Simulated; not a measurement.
Ge (diamond, Fd-3m), a = b = c = 5.622 Å, α = β = γ = 90.00°; the cell used has 2 atoms.

Relaxed with LDA.

Question: Which orbitals make up the states near the Fermi level in plane-wave PAW LDA?

Answer: Within 0.5 eV of the Fermi level: Ge 4p 83 %, Ge 4s 15 %. Projections are on Löwdin-orthogonalised atomic valence shells; empty p or d shells of many metals are not among them.

Question: Tabulate the density of states.

Answer: States/eV per cell of 2 atoms, in 0.25 eV bins, energy from the Fermi level.

```tsv
E (eV)	total	Ge 4p	Ge 4s
-7.85	0.86	0.35	0.50
-7.60	1.15	0.54	0.59
-7.35	0.69	0.31	0.37
-7.10	0.55	0.25	0.30
-6.85	0.46	0.21	0.25
-6.60	0.39	0.18	0.21
-6.35	0.34	0.15	0.18
-6.10	0.30	0.14	0.16
-5.85	0.26	0.12	0.14
-5.60	0.23	0.11	0.12
-5.35	0.20	0.09	0.10
-5.10	0.17	0.08	0.09
-4.85	0.15	0.07	0.08
-4.60	0.25	0.18	0.07
-4.35	1.11	1.02	0.08
-4.10	1.17	1.07	0.09
-3.85	1.02	0.92	0.09
-3.60	1.07	0.97	0.09
-3.35	1.18	1.09	0.08
-3.10	1.45	1.37	0.08
-2.85	1.41	1.33	0.07
-2.60	1.34	1.27	0.06
-2.35	1.27	1.21	0.05
-2.10	1.20	1.15	0.04
-1.85	1.15	1.10	0.04
-1.60	1.09	1.05	0.03
-1.35	0.78	0.75	0.02
-1.10	0.52	0.50	0.01
-0.85	0.36	0.35	0.01
-0.60	0.25	0.24	0.00
-0.35	0.15	0.15	0.00
-0.10	0.04	0.04	0.00
0.15	0.01	0.00	0.01
0.40	0.08	0.04	0.04
0.65	0.33	0.19	0.11
0.90	0.62	0.37	0.19
1.15	0.90	0.55	0.27
1.40	1.24	0.78	0.35
1.65	1.77	1.13	0.47
1.90	1.45	0.94	0.37
2.15	1.00	0.64	0.25
2.40	0.88	0.57	0.20
2.65	1.00	0.66	0.21
2.90	1.01	0.69	0.19
3.15	0.88	0.65	0.13
3.40	1.62	1.26	0.14
3.65	1.64	1.26	0.13
3.90	1.18	0.92	0.09
4.15	1.05	0.81	0.08
4.40	1.09	0.81	0.07
4.65	1.44	1.01	0.08
```

The LDA relaxation kept the symmetry of its start. The measured gap is 0.79 eV (static lattice; measured zero-point renormalisation of 52 meV added back; as given in Anna Miglio, Véronique Brousseau-Couture, Emile Godbout et al., npj Computational Materials (2020), arXiv:2011.12765), which this level misses. Spin–orbit coupling is left out wherever it is not named.

Potentials: the earlier of the program's two PAW sets. The files were generated under PBE; for other functionals the program regenerates the frozen cores, and for LDA and PBEsol the local potential too.
